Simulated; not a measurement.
**Al2N (doublet): B2PLYP over vertical spin and charge gaps, def2-QZVPP**

Aim: run Al2N (doublet) with these functionals over vertical spin and charge gaps, and hold them against the top wave-function level at the same points.

The runs use an electronic-structure code, Gaussian basis; def2-QZVPP, all electrons in the functionals, frozen cores in the correlation of double hybrids and RPA.

The runs, in order: B2PLYP, at charge 0, doublet; charge 0, quartet; charge 1, singlet; charge 1, triplet.

2 further runs of the same task are left out: 2 set aside as unsound or not needed.

## (1) The geometry

The geometry is a PBE0/def2-TZVP stationary point (not a proven minimum).

3 atoms, charge 0, spin multiplicity 2.

Atoms are counted from 1 here; the program's logs count them from 0.

Bond lengths: Al1–N2 1.714 Å, N2–Al3 1.714 Å. Angles: Al1–N2–Al3 180.0°.

Geometry (Å):

```xyz
3

Al    0.00000    0.00000    1.71450
N     0.00000    0.00000    0.00000
Al    0.00000    0.00000   -1.71450
```

No dispersion term is added.

The geometry shown and the zero of energy belong to the point charge 0, doublet. The yardstick, UCCSD(T), and other wave-function levels (R restricted, U unrestricted, valence and pair active spaces) come from earlier runs.

## (2) B2PLYP, charge 0, doublet

Contents of in.yaml:

```yaml
crystal:
  periodic: [false, false, false]
  atoms:
    - {symbol: Al, position_ang: [0.000000, 0.000000, 1.714500]}
    - {symbol: N, position_ang: [0.000000, 0.000000, 0.000000]}
    - {symbol: Al, position_ang: [0.000000, 0.000000, -1.714500]}
basis:
  gaussian: {orbitals: "def2-QZVPP.json"}
magnetization: {spin_polarized: true, initial_magnetization: 1}
hamiltonian: {xc: {name: B2PLYP}}
correlation: {electrons: outside_noble_gas}
```

Run with:

```console
> dft run in.yaml --threads 1 --pin off --events-out ev --progress --plain --max-ram 2393MiB
```

What it wrote:

```text
Functional definition: B2PLYP
  name "B2PLYP"
  cite "Grimme, J. Chem. Phys. 124, 034108 (2006) doi:10.1063/1.2148954"
  cite "Becke, Phys. Rev. A 38, 3098 (1988) doi:10.1103/PhysRevA.38.3098"
  cite "Lee, Yang & Parr, Phys. Rev. B 37, 785 (1988) doi:10.1103/PhysRevB.37.785"
  parameter a = 0.53
  parameter c = 0.27
  exchange = (1 - a)*b88_x + a*exact_x
  correlation = (1 - c)*lyp_c + c*(mp2_os + mp2_ss)
1176 factors; integrals over basis functions are off by at most 5.7e-4 eV
mean field evaluation 1: about -14659.7638 eV, gradient 5.7e1 eV
mean field evaluation 2: about -14659.7918 eV, gradient 5.7e1 eV
mean field evaluation 4: about -14672.2640 eV, gradient 1.7e1 eV
mean field evaluation 8: about -14673.9152 eV, gradient 4.2e-1 eV
mean field evaluation 16: about -14673.9208 eV, gradient 1.7e-3 eV
mean field evaluation 32: about -14673.7456 eV, gradient 8.6e-1 eV
mean field evaluation 64: about -14635.6670 eV, gradient 2.8e1 eV
mean field -14673.92083699 eV, -539.2566444187 hartree, gradient 9.8e-6 eV, S^2 0.772973; 6 other end points of the search recorded, 0 dependent functions left out
11 core orbitals not correlated: weight in the atoms' cores, before any rotation towards them, 1.000 or more for the frozen orbitals, at most 0.000 for the correlated occupied ones
reference -14673.92096244 eV, -539.2566490288 hartree; 6, 5 occupied and 180, 181 virtual orbitals, 1176 factors
second order -11.95430005 eV of doubles, -0.00000000 eV of singles
Total energy: -14677.14862345 eV, -539.3752633833 hartree
```

Wall time 33 s (1 thread of Arm Neoverse V2, shared host); peak memory 0.62 GiB.

From the report: ⟨S²⟩ of the determinant 0.773 (pure doublet: 0.75).

## (3) B2PLYP, charge 0, quartet

in.yaml, as its differences from that of step 2:

```diff
@@ -8,3 +8,3 @@
   gaussian: {orbitals: "def2-QZVPP.json"}
-magnetization: {spin_polarized: true, initial_magnetization: 1}
+magnetization: {spin_polarized: true, initial_magnetization: 3}
 hamiltonian: {xc: {name: B2PLYP}}
```

The command is unchanged.

What it wrote:

```text
Functional definition: B2PLYP
  name "B2PLYP"
  cite "Grimme, J. Chem. Phys. 124, 034108 (2006) doi:10.1063/1.2148954"
  cite "Becke, Phys. Rev. A 38, 3098 (1988) doi:10.1103/PhysRevA.38.3098"
  cite "Lee, Yang & Parr, Phys. Rev. B 37, 785 (1988) doi:10.1103/PhysRevB.37.785"
  parameter a = 0.53
  parameter c = 0.27
  exchange = (1 - a)*b88_x + a*exact_x
  correlation = (1 - c)*lyp_c + c*(mp2_os + mp2_ss)
1176 factors; integrals over basis functions are off by at most 5.7e-4 eV
mean field evaluation 1: about -14657.2345 eV, gradient 5.5e1 eV
mean field evaluation 2: about -14657.2791 eV, gradient 5.5e1 eV
mean field evaluation 4: about -14668.7048 eV, gradient 2.0e1 eV
mean field evaluation 8: about -14670.9880 eV, gradient 4.6e-1 eV
mean field evaluation 16: about -14670.9958 eV, gradient 3.2e-3 eV
mean field evaluation 32: about -14670.7989 eV, gradient 1.1e0 eV
mean field -14670.99582782 eV, -539.1491523143 hartree, gradient 3.8e-6 eV, S^2 3.810622; 2 other end points of the search recorded, 0 dependent functions left out
11 core orbitals not correlated: weight in the atoms' cores, before any rotation towards them, 1.000 or more for the frozen orbitals, at most 0.000 for the correlated occupied ones
reference -14670.99595219 eV, -539.1491568847 hartree; 7, 4 occupied and 179, 182 virtual orbitals, 1176 factors
second order -10.91131703 eV of doubles, -0.00000000 eV of singles
Total energy: -14673.94200779 eV, -539.2574224310 hartree
```

Run time: 21 s. Hardware: 1 thread of Arm Neoverse V2, shared host; peak memory 0.62 GiB.

From the report: ⟨S²⟩ of the determinant 3.811 (pure quartet: 3.75).

From charge 0, doublet: +73.9 kcal/mol.

## (4) B2PLYP, charge 1, singlet

in.yaml, as its differences from that of step 3:

```diff
@@ -8,3 +8,4 @@
   gaussian: {orbitals: "def2-QZVPP.json"}
-magnetization: {spin_polarized: true, initial_magnetization: 3}
+total_charge: 1
+magnetization: {spin_polarized: true, initial_magnetization: 0}
 hamiltonian: {xc: {name: B2PLYP}}
```

Launched as before.

What it wrote:

```text
Functional definition: B2PLYP
  name "B2PLYP"
  cite "Grimme, J. Chem. Phys. 124, 034108 (2006) doi:10.1063/1.2148954"
  cite "Becke, Phys. Rev. A 38, 3098 (1988) doi:10.1103/PhysRevA.38.3098"
  cite "Lee, Yang & Parr, Phys. Rev. B 37, 785 (1988) doi:10.1103/PhysRevB.37.785"
  parameter a = 0.53
  parameter c = 0.27
  exchange = (1 - a)*b88_x + a*exact_x
  correlation = (1 - c)*lyp_c + c*(mp2_os + mp2_ss)
1176 factors; integrals over basis functions are off by at most 5.7e-4 eV
mean field evaluation 1: about -14637.3334 eV, gradient 8.2e1 eV
mean field evaluation 2: about -14637.3748 eV, gradient 8.2e1 eV
mean field evaluation 4: about -14657.7330 eV, gradient 4.0e1 eV
mean field evaluation 8: about -14665.8273 eV, gradient 2.0e-1 eV
mean field evaluation 16: about -14665.8470 eV, gradient 1.0e-3 eV
mean field evaluation 32: about -14666.6943 eV, gradient 2.5e-6 eV
mean field evaluation 64: about -14665.8470 eV, gradient 2.0e-2 eV
mean field evaluation 96: about -14634.1884 eV, gradient 1.3e1 eV
mean field -14666.69430980 eV, -538.9910744426 hartree, gradient 2.5e-6 eV, S^2 0.909543; 7 other end points of the search recorded, 0 dependent functions left out
11 core orbitals not correlated: weight in the atoms' cores, before any rotation towards them, 1.000 or more for the frozen orbitals, at most 0.000 for the correlated occupied ones
reference -14666.69444692 eV, -538.9910794816 hartree; 5, 5 occupied and 181, 181 virtual orbitals, 1176 factors
second order -10.48971883 eV of doubles, -0.00000000 eV of singles
Total energy: -14669.52667100 eV, -539.0951617969 hartree
```

Wall time 57 s (1 thread of Arm Neoverse V2, shared host); peak memory 0.66 GiB.

From the report: ⟨S²⟩ of the determinant 0.910 (pure singlet: 0.00). The determinant is far from a pure spin state, so its energy mixes those of several spin states (harmless only where they are near-degenerate, as at dissociation).

From charge 0, doublet: +175.8 kcal/mol.

## (5) B2PLYP, charge 1, triplet

in.yaml, as its differences from that of step 4:

```diff
@@ -9,3 +9,3 @@
 total_charge: 1
-magnetization: {spin_polarized: true, initial_magnetization: 0}
+magnetization: {spin_polarized: true, initial_magnetization: 2}
 hamiltonian: {xc: {name: B2PLYP}}
```

Launched as before.

What it wrote:

```text
Functional definition: B2PLYP
  name "B2PLYP"
  cite "Grimme, J. Chem. Phys. 124, 034108 (2006) doi:10.1063/1.2148954"
  cite "Becke, Phys. Rev. A 38, 3098 (1988) doi:10.1103/PhysRevA.38.3098"
  cite "Lee, Yang & Parr, Phys. Rev. B 37, 785 (1988) doi:10.1103/PhysRevB.37.785"
  parameter a = 0.53
  parameter c = 0.27
  exchange = (1 - a)*b88_x + a*exact_x
  correlation = (1 - c)*lyp_c + c*(mp2_os + mp2_ss)
1176 factors; integrals over basis functions are off by at most 5.7e-4 eV
mean field evaluation 1: about -14637.5732 eV, gradient 8.3e1 eV
mean field evaluation 2: about -14637.6141 eV, gradient 8.3e1 eV
mean field evaluation 4: about -14656.3316 eV, gradient 4.5e1 eV
mean field evaluation 8: about -14666.4978 eV, gradient 3.6e-1 eV
mean field evaluation 16: about -14666.5301 eV, gradient 4.3e-3 eV
mean field evaluation 32: about -14666.4793 eV, gradient 2.8e0 eV
mean field -14666.53011853 eV, -538.9850405249 hartree, gradient 2.3e-6 eV, S^2 2.006560; 2 other end points of the search recorded, 0 dependent functions left out
11 core orbitals not correlated: weight in the atoms' cores, before any rotation towards them, 1.000 or more for the frozen orbitals, at most 0.000 for the correlated occupied ones
reference -14666.53025609 eV, -538.9850455801 hartree; 6, 4 occupied and 180, 182 virtual orbitals, 1176 factors
second order -10.21682312 eV of doubles, -0.00000000 eV of singles
Total energy: -14669.28879833 eV, -539.0864201376 hartree
```

Wall time 19 s (1 thread of Arm Neoverse V2, shared host); peak memory 0.61 GiB.

From the report: ⟨S²⟩ of the determinant 2.007 (pure triplet: 2.00).

From charge 0, doublet: +181.3 kcal/mol.

## (6) The comparison

No level is safe as a reference over these points; UCCSD(T) serves as a yardstick only. It comes from earlier runs at the same points. Energies in kcal/mol, counted from charge 0, doublet; blanks weren't run or aren't comparable.

```tsv
level	doublet to quartet	ionisation to the singlet cation	ionisation to the triplet cation
UCCSD(T)	70.5		180.4
B2PLYP	73.9	175.8	181.3
```

Largest miss and mean time a point (UCCSD(T) took 3.7 min a point; shared hosts):

```tsv
level	largest miss (kcal/mol)	where	time a point
B2PLYP	+3.5	doublet to quartet	32 s
```

## (7) Outcome

| quantity | value |
| --- | --- |
| doublet to quartet, UCCSD(T) | 70.5 kcal/mol |
| ionisation to the triplet cation, UCCSD(T) | 180.4 kcal/mol |
| largest miss, B2PLYP | +3.5 kcal/mol (doublet to quartet) |

Misses are known at 2 of 3 points at best, and only functionals with that many are ranked. B2PLYP strays by up to 3.5 kcal/mol, at doublet to quartet. B2PLYP clearly breaks the spin symmetry at some points (⟨S²⟩ up to 0.91 above the pure value), so energy there is bought with a mixed spin. Functionals and the yardstick converge differently with the basis, so part of each miss in def2-QZVPP is the basis. The yardstick itself may be off where one determinant is a poor start.
